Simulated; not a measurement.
# SiNH₄ (doublet): B3LYP, r2SCAN0, wB97M-V over a scan of the distance N1–H4 along a hydrogen transfer, cc-pVDZ, part 2 of 3

Gaussian basis; cc-pVDZ, all electrons in the functionals. Earlier steps stand in the parts before.

## (14) r2SCAN0, 1.205 Å

Contents of in.yaml:

```yaml
crystal:
  periodic: [false, false, false]
  atoms:
    - {symbol: N, position_ang: [-1.994409, 0.019973, -0.019236]}
    - {symbol: H, position_ang: [-2.291689, 0.987807, -0.019236]}
    - {symbol: H, position_ang: [-2.291688, -0.382326, 0.861023]}
    - {symbol: H, position_ang: [-0.789409, 0.019973, -0.019236]}
    - {symbol: Si, position_ang: [1.132591, 0.019973, -0.019236]}
    - {symbol: H, position_ang: [1.529025, -1.459540, -0.019236]}
basis:
  gaussian: {orbitals: cc-pVDZ}
magnetization: {spin_polarized: true, initial_magnetization: 1}
hamiltonian: {xc: {name: r2SCAN0}}
```

Command:

```console
$ dft run in.yaml --threads 1 --pin off --events-out ev --progress --plain --max-ram 2393MiB
```

The log of the run, cut to the lines that bear on the results:

```text
Functional definition: r2SCAN0
  name "r2SCAN0"
  cite "Bursch, Neugebauer, Ehlert & Grimme, J. Chem. Phys. 156, 134105 (2022) doi:10.1063/5.0086040"
  cite "Furness, Kaplan, Ning, Perdew & Sun, J. Phys. Chem. Lett. 11, 8208 (2020) doi:10.1021/acs.jpclett.0c02405"
  cite "Furness, Kaplan, Ning, Perdew & Sun, J. Phys. Chem. Lett. 11, 9248 (2020) doi:10.1021/acs.jpclett.0c03077"
  parent r2scan
[...]
495 factors; integrals over basis functions are off by at most 1.5e-3 eV
[...]
mean field -9427.06453324 eV, -346.4382317026 hartree, gradient 4.9e-6 eV, S^2 0.761797; 4 other end points of the search recorded, 0 dependent functions left out
reference -9427.06454127 eV, -346.4382319977 hartree; 13, 12 occupied and 39, 40 virtual orbitals, 495 factors
Total energy: -9427.06454127 eV, -346.4382319977 hartree
```

It took 9 s on 1 thread of Arm Neoverse V1, shared host.

From the report: ⟨S²⟩ of the determinant 0.762 (pure doublet: 0.75).

From 1.012 Å: +0.518 eV.

## (15) r2SCAN0, 1.302 Å

Contents of in.yaml:

```yaml
crystal:
  periodic: [false, false, false]
  atoms:
    - {symbol: N, position_ang: [-1.996529, 0.019973, -0.019236]}
    - {symbol: H, position_ang: [-2.293809, 0.987807, -0.019236]}
    - {symbol: H, position_ang: [-2.293808, -0.382326, 0.861023]}
    - {symbol: H, position_ang: [-0.694529, 0.019973, -0.019236]}
    - {symbol: Si, position_ang: [1.130471, 0.019973, -0.019236]}
    - {symbol: H, position_ang: [1.526905, -1.459540, -0.019236]}
basis:
  gaussian: {orbitals: cc-pVDZ}
magnetization: {spin_polarized: true, initial_magnetization: 1}
hamiltonian: {xc: {name: r2SCAN0}}
```

Launched as before.

The log of the run, cut to the lines that bear on the results:

```text
Functional definition: r2SCAN0
  name "r2SCAN0"
  cite "Bursch, Neugebauer, Ehlert & Grimme, J. Chem. Phys. 156, 134105 (2022) doi:10.1063/5.0086040"
  cite "Furness, Kaplan, Ning, Perdew & Sun, J. Phys. Chem. Lett. 11, 8208 (2020) doi:10.1021/acs.jpclett.0c02405"
  cite "Furness, Kaplan, Ning, Perdew & Sun, J. Phys. Chem. Lett. 11, 9248 (2020) doi:10.1021/acs.jpclett.0c03077"
  parent r2scan
[...]
494 factors; integrals over basis functions are off by at most 1.6e-3 eV
[...]
mean field -9426.63574696 eV, -346.4224740975 hartree, gradient 4.5e-6 eV, S^2 0.843530; 4 other end points of the search recorded, 0 dependent functions left out
reference -9426.63575497 eV, -346.4224743918 hartree; 13, 12 occupied and 39, 40 virtual orbitals, 494 factors
Total energy: -9426.63575497 eV, -346.4224743918 hartree
```

Wall time 7.5 s (1 thread of Arm Neoverse V1, shared host).

From the report: ⟨S²⟩ of the determinant 0.844 (pure doublet: 0.75).

From 1.012 Å: +0.947 eV.

## (16) r2SCAN0, 1.398 Å

Contents of in.yaml:

```yaml
crystal:
  periodic: [false, false, false]
  atoms:
    - {symbol: N, position_ang: [-1.998627, 0.019973, -0.019236]}
    - {symbol: H, position_ang: [-2.295907, 0.987807, -0.019236]}
    - {symbol: H, position_ang: [-2.295906, -0.382326, 0.861023]}
    - {symbol: H, position_ang: [-0.600627, 0.019973, -0.019236]}
    - {symbol: Si, position_ang: [1.128373, 0.019973, -0.019236]}
    - {symbol: H, position_ang: [1.524807, -1.459540, -0.019236]}
basis:
  gaussian: {orbitals: cc-pVDZ}
magnetization: {spin_polarized: true, initial_magnetization: 1}
hamiltonian: {xc: {name: r2SCAN0}}
```

Launched as before.

The log of the run, cut to the lines that bear on the results:

```text
Functional definition: r2SCAN0
  name "r2SCAN0"
  cite "Bursch, Neugebauer, Ehlert & Grimme, J. Chem. Phys. 156, 134105 (2022) doi:10.1063/5.0086040"
  cite "Furness, Kaplan, Ning, Perdew & Sun, J. Phys. Chem. Lett. 11, 8208 (2020) doi:10.1021/acs.jpclett.0c02405"
  cite "Furness, Kaplan, Ning, Perdew & Sun, J. Phys. Chem. Lett. 11, 9248 (2020) doi:10.1021/acs.jpclett.0c03077"
  parent r2scan
[...]
494 factors; integrals over basis functions are off by at most 1.5e-3 eV
[...]
mean field -9426.35086190 eV, -346.4120047647 hartree, gradient 2.5e-5 eV, S^2 0.990813; 4 other end points of the search recorded, 0 dependent functions left out
reference -9426.35086987 eV, -346.4120050576 hartree; 13, 12 occupied and 39, 40 virtual orbitals, 494 factors
Total energy: -9426.35086987 eV, -346.4120050576 hartree
```

Run time: 7 s. Hardware: 1 thread of Arm Neoverse V1, shared host.

From the report: ⟨S²⟩ of the determinant 0.991 (pure doublet: 0.75).

From 1.012 Å: +1.232 eV.

## (17) r2SCAN0, 1.494 Å

Contents of in.yaml:

```yaml
crystal:
  periodic: [false, false, false]
  atoms:
    - {symbol: N, position_ang: [-2.000725, 0.019973, -0.019236]}
    - {symbol: H, position_ang: [-2.298005, 0.987807, -0.019236]}
    - {symbol: H, position_ang: [-2.298004, -0.382326, 0.861023]}
    - {symbol: H, position_ang: [-0.506725, 0.019973, -0.019236]}
    - {symbol: Si, position_ang: [1.126275, 0.019973, -0.019236]}
    - {symbol: H, position_ang: [1.522710, -1.459540, -0.019236]}
basis:
  gaussian: {orbitals: cc-pVDZ}
magnetization: {spin_polarized: true, initial_magnetization: 1}
hamiltonian: {xc: {name: r2SCAN0}}
```

The command is unchanged.

The log of the run, cut to the lines that bear on the results:

```text
Functional definition: r2SCAN0
  name "r2SCAN0"
  cite "Bursch, Neugebauer, Ehlert & Grimme, J. Chem. Phys. 156, 134105 (2022) doi:10.1063/5.0086040"
  cite "Furness, Kaplan, Ning, Perdew & Sun, J. Phys. Chem. Lett. 11, 8208 (2020) doi:10.1021/acs.jpclett.0c02405"
  cite "Furness, Kaplan, Ning, Perdew & Sun, J. Phys. Chem. Lett. 11, 9248 (2020) doi:10.1021/acs.jpclett.0c03077"
  parent r2scan
[...]
497 factors; integrals over basis functions are off by at most 1.4e-3 eV
[...]
mean field -9426.19776645 eV, -346.4063786108 hartree, gradient 1.6e-5 eV, S^2 1.095039; 3 other end points of the search recorded, 0 dependent functions left out
reference -9426.19777440 eV, -346.4063789029 hartree; 13, 12 occupied and 39, 40 virtual orbitals, 497 factors
Total energy: -9426.19777440 eV, -346.4063789029 hartree
```

Wall time 8 s (1 thread of Arm Neoverse V1, shared host).

From the report: ⟨S²⟩ of the determinant 1.095 (pure doublet: 0.75).

From 1.012 Å: +1.385 eV.

## (18) r2SCAN0, 1.591 Å

Contents of in.yaml:

```yaml
crystal:
  periodic: [false, false, false]
  atoms:
    - {symbol: N, position_ang: [-2.002845, 0.019973, -0.019236]}
    - {symbol: H, position_ang: [-2.300124, 0.987807, -0.019236]}
    - {symbol: H, position_ang: [-2.300124, -0.382326, 0.861023]}
    - {symbol: H, position_ang: [-0.411845, 0.019973, -0.019236]}
    - {symbol: Si, position_ang: [1.124155, 0.019973, -0.019236]}
    - {symbol: H, position_ang: [1.520590, -1.459540, -0.019236]}
basis:
  gaussian: {orbitals: cc-pVDZ}
magnetization: {spin_polarized: true, initial_magnetization: 1}
hamiltonian: {xc: {name: r2SCAN0}}
```

Launched as before.

The log of the run, cut to the lines that bear on the results:

```text
Functional definition: r2SCAN0
  name "r2SCAN0"
  cite "Bursch, Neugebauer, Ehlert & Grimme, J. Chem. Phys. 156, 134105 (2022) doi:10.1063/5.0086040"
  cite "Furness, Kaplan, Ning, Perdew & Sun, J. Phys. Chem. Lett. 11, 8208 (2020) doi:10.1021/acs.jpclett.0c02405"
  cite "Furness, Kaplan, Ning, Perdew & Sun, J. Phys. Chem. Lett. 11, 9248 (2020) doi:10.1021/acs.jpclett.0c03077"
  parent r2scan
[...]
497 factors; integrals over basis functions are off by at most 1.2e-3 eV
[...]
mean field -9426.10620763 eV, -346.4030138862 hartree, gradient 1.6e-5 eV, S^2 1.160909; 3 other end points of the search recorded, 0 dependent functions left out
reference -9426.10621559 eV, -346.4030141786 hartree; 13, 12 occupied and 39, 40 virtual orbitals, 497 factors
Total energy: -9426.10621559 eV, -346.4030141786 hartree
```

It took 10 s on 1 thread of Arm Neoverse V1, shared host.

From the report: ⟨S²⟩ of the determinant 1.161 (pure doublet: 0.75).

From 1.012 Å: +1.476 eV.

## (19) r2SCAN0, 1.687 Å

Contents of in.yaml:

```yaml
crystal:
  periodic: [false, false, false]
  atoms:
    - {symbol: N, position_ang: [-2.004942, 0.019973, -0.019236]}
    - {symbol: H, position_ang: [-2.302222, 0.987807, -0.019236]}
    - {symbol: H, position_ang: [-2.302222, -0.382326, 0.861023]}
    - {symbol: H, position_ang: [-0.317942, 0.019973, -0.019236]}
    - {symbol: Si, position_ang: [1.122058, 0.019973, -0.019236]}
    - {symbol: H, position_ang: [1.518492, -1.459540, -0.019236]}
basis:
  gaussian: {orbitals: cc-pVDZ}
magnetization: {spin_polarized: true, initial_magnetization: 1}
hamiltonian: {xc: {name: r2SCAN0}}
```

The command is unchanged.

The log of the run, cut to the lines that bear on the results:

```text
Functional definition: r2SCAN0
  name "r2SCAN0"
  cite "Bursch, Neugebauer, Ehlert & Grimme, J. Chem. Phys. 156, 134105 (2022) doi:10.1063/5.0086040"
  cite "Furness, Kaplan, Ning, Perdew & Sun, J. Phys. Chem. Lett. 11, 8208 (2020) doi:10.1021/acs.jpclett.0c02405"
  cite "Furness, Kaplan, Ning, Perdew & Sun, J. Phys. Chem. Lett. 11, 9248 (2020) doi:10.1021/acs.jpclett.0c03077"
  parent r2scan
[...]
496 factors; integrals over basis functions are off by at most 1.3e-3 eV
[...]
mean field -9425.97621718 eV, -346.3982368252 hartree, gradient 2.1e-5 eV, S^2 1.202459; 5 other end points of the search recorded, 0 dependent functions left out
reference -9425.97622516 eV, -346.3982371186 hartree; 13, 12 occupied and 39, 40 virtual orbitals, 496 factors
Total energy: -9425.97622516 eV, -346.3982371186 hartree
```

Run time: 11 s. Hardware: 1 thread of Arm Neoverse V1, shared host.

From the report: ⟨S²⟩ of the determinant 1.202 (pure doublet: 0.75).

From 1.012 Å: +1.606 eV.

## (20) wB97M-V, 0.942 Å

Contents of in.yaml:

```yaml
crystal:
  periodic: [false, false, false]
  atoms:
    - {symbol: N, position_ang: [-1.988662, 0.019973, -0.019236]}
    - {symbol: H, position_ang: [-2.285942, 0.987807, -0.019236]}
    - {symbol: H, position_ang: [-2.285941, -0.382326, 0.861023]}
    - {symbol: H, position_ang: [-1.046662, 0.019973, -0.019236]}
    - {symbol: Si, position_ang: [1.138338, 0.019973, -0.019236]}
    - {symbol: H, position_ang: [1.534772, -1.459540, -0.019236]}
basis:
  gaussian: {orbitals: cc-pVDZ}
magnetization: {spin_polarized: true, initial_magnetization: 1}
hamiltonian: {xc: {name: wB97M-V}}
output: {forces: true, orbitals: {seedname: orbitals}}
```

Same command.

The log of the run:

```text
Functional definition: wB97M-V
  name "wB97M-V"
  cite "Mardirossian & Head-Gordon, J. Chem. Phys. 144, 214110 (2016) doi:10.1063/1.4952647"
  cite "Becke, J. Chem. Phys. 107, 8554 (1997) doi:10.1063/1.475007"
  cite "Vydrov & Van Voorhis, J. Chem. Phys. 133, 244103 (2010) doi:10.1063/1.3521275"
  # Of w^i u^j: cxij and so on, Table III.
  parameter omega = 0.3/bohr
  parameter cx = 0.15
  parameter cx01 = 1.007
  parameter cx10 = 0.259
  parameter css00 = 0.443
  parameter css04 = -1.437
  parameter css10 = -4.535
  parameter css20 = -3.390
  parameter css43 = 4.278
  parameter cos00 = 1.000
  parameter cos10 = 1.358
  parameter cos20 = 2.924
  parameter cos21 = -8.812
  parameter cos60 = -1.390
  parameter cos61 = 9.142
  parameter b = 6.0
  parameter c = 0.01
  gx(w, u) = 1 - cx + cx01*u + cx10*w
  gss(w, u) = css00 + css04*u^4 + css10*w + css20*w^2 + css43*w^4*u^3
  gos(w, u) = cos00 + cos10*w + (cos20 + cos21*u)*w^2 + (cos60 + cos61*u)*w^6
  exchange = spin_sum(e_x_unif_sr(omega)*gx(b97_w, b97_u_x)) + cx*exact_x_sr(omega) + exact_x_lr(omega)
  correlation = spin_sum(e_c_pw_mod_same_spin*gss(b97_w, b97_u_same))
      + integral(e_c_pw_mod_opposite_spin*gos(b97_w_opposite, b97_u_opposite)) + vv10(b, c)
493 factors; integrals over basis functions are off by at most 1.3e-3 eV
173 factors; integrals over basis functions are off by at most 1.3e-5 eV
mean field evaluation 1: about -9423.8107 eV, gradient 3.0e1 eV
mean field evaluation 2: about -9424.5710 eV, gradient 2.8e1 eV
mean field evaluation 4: about -9427.6799 eV, gradient 3.0e-1 eV
mean field evaluation 8: about -9427.7497 eV, gradient 4.5e-2 eV
mean field evaluation 16: about -9427.7803 eV, gradient 6.3e-1 eV
mean field evaluation 32: about -9427.8322 eV, gradient 2.3e-1 eV
mean field -9427.86910980 eV, -346.4677993460 hartree, gradient 3.9e-6 eV, S^2 0.751493; 2 other end points of the search recorded, 0 dependent functions left out
the calculation of the forces begins
reference -9427.86914447 eV, -346.4678006202 hartree; 13, 12 occupied and 39, 40 virtual orbitals, 493 factors
Total energy: -9427.86914447 eV, -346.4678006202 hartree
Atom 0 at    -1.988662     0.019973    -0.019236 Å, force    -4.535875    -0.439076    -0.412570 eV/Å
Atom 1 at    -2.285942     0.987807    -0.019236 Å, force     0.009350     0.324641     0.077279 eV/Å
Atom 2 at    -2.285941    -0.382326     0.861023 Å, force    -0.076646    -0.051524     0.325537 eV/Å
Atom 3 at    -1.046662     0.019973    -0.019236 Å, force     4.176165     0.125514    -0.011294 eV/Å
Atom 4 at     1.138338     0.019973    -0.019236 Å, force     0.481022     0.150710     0.028359 eV/Å
Atom 5 at     1.534772    -1.459540    -0.019236 Å, force    -0.054015    -0.110265    -0.007311 eV/Å
Dipole moment:     0.030494     0.138239     0.253691 e Å
```

Run time: 16 s. Hardware: 1 thread of Arm Neoverse V1, shared host.

From the report: ⟨S²⟩ of the determinant 0.751 (pure doublet: 0.75).

## (21) wB97M-V, 1.012 Å

Contents of in.yaml:

```yaml
crystal:
  periodic: [false, false, false]
  atoms:
    - {symbol: N, position_ang: [-1.990202, 0.019973, -0.019236]}
    - {symbol: H, position_ang: [-2.287482, 0.987807, -0.019236]}
    - {symbol: H, position_ang: [-2.287481, -0.382326, 0.861023]}
    - {symbol: H, position_ang: [-0.977741, 0.019973, -0.019236]}
    - {symbol: Si, position_ang: [1.136798, 0.019973, -0.019236]}
    - {symbol: H, position_ang: [1.533233, -1.459540, -0.019236]}
basis:
  gaussian: {orbitals: cc-pVDZ}
magnetization: {spin_polarized: true, initial_magnetization: 1}
hamiltonian: {xc: {name: wB97M-V}}
output: {forces: true, orbitals: {seedname: orbitals}}
```

Launched as before.

The log of the run:

```text
Functional definition: wB97M-V
  name "wB97M-V"
  cite "Mardirossian & Head-Gordon, J. Chem. Phys. 144, 214110 (2016) doi:10.1063/1.4952647"
  cite "Becke, J. Chem. Phys. 107, 8554 (1997) doi:10.1063/1.475007"
  cite "Vydrov & Van Voorhis, J. Chem. Phys. 133, 244103 (2010) doi:10.1063/1.3521275"
  # Of w^i u^j: cxij and so on, Table III.
  parameter omega = 0.3/bohr
  parameter cx = 0.15
  parameter cx01 = 1.007
  parameter cx10 = 0.259
  parameter css00 = 0.443
  parameter css04 = -1.437
  parameter css10 = -4.535
  parameter css20 = -3.390
  parameter css43 = 4.278
  parameter cos00 = 1.000
  parameter cos10 = 1.358
  parameter cos20 = 2.924
  parameter cos21 = -8.812
  parameter cos60 = -1.390
  parameter cos61 = 9.142
  parameter b = 6.0
  parameter c = 0.01
  gx(w, u) = 1 - cx + cx01*u + cx10*w
  gss(w, u) = css00 + css04*u^4 + css10*w + css20*w^2 + css43*w^4*u^3
  gos(w, u) = cos00 + cos10*w + (cos20 + cos21*u)*w^2 + (cos60 + cos61*u)*w^6
  exchange = spin_sum(e_x_unif_sr(omega)*gx(b97_w, b97_u_x)) + cx*exact_x_sr(omega) + exact_x_lr(omega)
  correlation = spin_sum(e_c_pw_mod_same_spin*gss(b97_w, b97_u_same))
      + integral(e_c_pw_mod_opposite_spin*gos(b97_w_opposite, b97_u_opposite)) + vv10(b, c)
493 factors; integrals over basis functions are off by at most 1.3e-3 eV
173 factors; integrals over basis functions are off by at most 1.3e-5 eV
mean field evaluation 1: about -9423.9611 eV, gradient 3.0e1 eV
mean field evaluation 2: about -9424.3765 eV, gradient 2.9e1 eV
mean field evaluation 4: about -9427.8174 eV, gradient 3.3e-1 eV
mean field evaluation 8: about -9427.8851 eV, gradient 4.7e-2 eV
mean field evaluation 16: about -9427.9125 eV, gradient 6.8e-1 eV
mean field evaluation 32: about -9427.9697 eV, gradient 2.4e-1 eV
mean field -9428.00909807 eV, -346.4729438199 hartree, gradient 6.7e-6 eV, S^2 0.751548; 2 other end points of the search recorded, 0 dependent functions left out
the calculation of the forces begins
reference -9428.00913273 eV, -346.4729450938 hartree; 13, 12 occupied and 39, 40 virtual orbitals, 493 factors
Total energy: -9428.00913273 eV, -346.4729450938 hartree
Atom 0 at    -1.990202     0.019973    -0.019236 Å, force    -0.698878    -0.568756    -0.570616 eV/Å
Atom 1 at    -2.287482     0.987807    -0.019236 Å, force     0.106344     0.382973     0.097778 eV/Å
Atom 2 at    -2.287481    -0.382326     0.861023 Å, force     0.005985    -0.057531     0.380385 eV/Å
Atom 3 at    -0.977741     0.019973    -0.019236 Å, force     0.100902     0.197190     0.066022 eV/Å
Atom 4 at     1.136798     0.019973    -0.019236 Å, force     0.555214     0.156321     0.031672 eV/Å
Atom 5 at     1.533233    -1.459540    -0.019236 Å, force    -0.069567    -0.110197    -0.005241 eV/Å
Dipole moment:     0.010626     0.138902     0.253167 e Å
```

Run time: 16 s. Hardware: 1 thread of Arm Neoverse V1, shared host.

From the report: ⟨S²⟩ of the determinant 0.752 (pure doublet: 0.75).

## (22) wB97M-V, 1.109 Å

Contents of in.yaml:

```yaml
crystal:
  periodic: [false, false, false]
  atoms:
    - {symbol: N, position_ang: [-1.992311, 0.019973, -0.019236]}
    - {symbol: H, position_ang: [-2.289591, 0.987807, -0.019236]}
    - {symbol: H, position_ang: [-2.289591, -0.382326, 0.861023]}
    - {symbol: H, position_ang: [-0.883311, 0.019973, -0.019236]}
    - {symbol: Si, position_ang: [1.134689, 0.019973, -0.019236]}
    - {symbol: H, position_ang: [1.531123, -1.459540, -0.019236]}
basis:
  gaussian: {orbitals: cc-pVDZ}
magnetization: {spin_polarized: true, initial_magnetization: 1}
hamiltonian: {xc: {name: wB97M-V}}
output: {forces: true, orbitals: {seedname: orbitals}}
```

Launched as before.

The log of the run:

```text
Functional definition: wB97M-V
  name "wB97M-V"
  cite "Mardirossian & Head-Gordon, J. Chem. Phys. 144, 214110 (2016) doi:10.1063/1.4952647"
  cite "Becke, J. Chem. Phys. 107, 8554 (1997) doi:10.1063/1.475007"
  cite "Vydrov & Van Voorhis, J. Chem. Phys. 133, 244103 (2010) doi:10.1063/1.3521275"
  # Of w^i u^j: cxij and so on, Table III.
  parameter omega = 0.3/bohr
  parameter cx = 0.15
  parameter cx01 = 1.007
  parameter cx10 = 0.259
  parameter css00 = 0.443
  parameter css04 = -1.437
  parameter css10 = -4.535
  parameter css20 = -3.390
  parameter css43 = 4.278
  parameter cos00 = 1.000
  parameter cos10 = 1.358
  parameter cos20 = 2.924
  parameter cos21 = -8.812
  parameter cos60 = -1.390
  parameter cos61 = 9.142
  parameter b = 6.0
  parameter c = 0.01
  gx(w, u) = 1 - cx + cx01*u + cx10*w
  gss(w, u) = css00 + css04*u^4 + css10*w + css20*w^2 + css43*w^4*u^3
  gos(w, u) = cos00 + cos10*w + (cos20 + cos21*u)*w^2 + (cos60 + cos61*u)*w^6
  exchange = spin_sum(e_x_unif_sr(omega)*gx(b97_w, b97_u_x)) + cx*exact_x_sr(omega) + exact_x_lr(omega)
  correlation = spin_sum(e_c_pw_mod_same_spin*gss(b97_w, b97_u_same))
      + integral(e_c_pw_mod_opposite_spin*gos(b97_w_opposite, b97_u_opposite)) + vv10(b, c)
494 factors; integrals over basis functions are off by at most 1.3e-3 eV
173 factors; integrals over basis functions are off by at most 1.3e-5 eV
mean field evaluation 1: about -9423.6456 eV, gradient 3.0e1 eV
mean field evaluation 2: about -9423.1444 eV, gradient 3.2e1 eV
mean field evaluation 4: about -9427.6647 eV, gradient 4.2e-1 eV
mean field evaluation 8: about -9427.7318 eV, gradient 6.0e-2 eV
mean field evaluation 16: about -9427.7320 eV, gradient 4.3e-3 eV
mean field evaluation 32: about -9427.8450 eV, gradient 9.9e-4 eV
mean field -9427.84496997 eV, -346.4669122237 hartree, gradient 3.3e-6 eV, S^2 0.751738; 2 other end points of the search recorded, 0 dependent functions left out
the calculation of the forces begins
reference -9427.84500463 eV, -346.4669134974 hartree; 13, 12 occupied and 39, 40 virtual orbitals, 494 factors
Total energy: -9427.84500463 eV, -346.4669134974 hartree
Atom 0 at    -1.992311     0.019973    -0.019236 Å, force     2.226621    -0.744240    -0.774285 eV/Å
Atom 1 at    -2.289591     0.987807    -0.019236 Å, force     0.235209     0.470396     0.128851 eV/Å
Atom 2 at    -2.289591    -0.382326     0.861023 Å, force     0.112758    -0.066584     0.461931 eV/Å
Atom 3 at    -0.883311     0.019973    -0.019236 Å, force    -3.145149     0.293530     0.147799 eV/Å
Atom 4 at     1.134689     0.019973    -0.019236 Å, force     0.657524     0.150783     0.037406 eV/Å
Atom 5 at     1.531123    -1.459540    -0.019236 Å, force    -0.086963    -0.103886    -0.001701 eV/Å
Dipole moment:    -0.022182     0.141402     0.253153 e Å
```

It took 18 s on 1 thread of Arm Neoverse V1, shared host.

From the report: ⟨S²⟩ of the determinant 0.752 (pure doublet: 0.75).

From 1.012 Å: +0.164 eV.

(Part 2 of 3 ends here.)
